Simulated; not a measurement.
In the unnamed program at the LDA level (PAW), CuAu in the L1₀ or tetragonal B2 structure (P4/mmm) relaxes to a = 2.765 Å, c = 3.604 Å. Cu has 12 nearest neighbours from 2.66 Å (cuboctahedral); Au has 12 nearest neighbours from 2.66 Å (cuboctahedral). Its formation energy from the elements is -0.052 eV/atom, with no fitted shifts.

Electronic character: metallic (no gap).

An equation-of-state fit gives a bulk modulus of 189 GPa. The relaxed-ion elastic constants in GPa are C11 = 244, C12 = 164, C13 = 176, C33 = 207, C44 = 73.5, C66 = 40.4. The elastic constants imply a Debye temperature near 235 K. The highest mode at Γ lies at 212 cm⁻¹.

Measured, for comparison: ΔH_f (eV/atom) -0.09 [room temperature; 320 K; as given in Niraj K. Nepal, Santosh Adhikari, Jefferson E. Bates et al., Physical review. B. (2019), arXiv:1905.09348] against -0.05. The calculation is for a static lattice.

Symmetry was held in the LDA relaxation; of distortions, only those at the zone centre were tested. No spin polarisation was allowed. As this level gives no gap, shear constants depend on the k-mesh and smearing (Fermi–Dirac, 0.1 eV here). As this level gives no gap, phonon frequencies hold no LO–TO term and depend on the k-mesh and smearing (Fermi–Dirac, 0.1 eV here). Axis ratios of metals converge slowly with the k-mesh, so a and c are less sure than the volume. On the denser mesh and wider smearing of the elastic run this cell carries a stress of 0.4 GPa. The references are the lowest solids computed at this level, not always the standard phases. Spin–orbit coupling is left out wherever it is not named.

Potentials: the later of the program's two PAW sets.
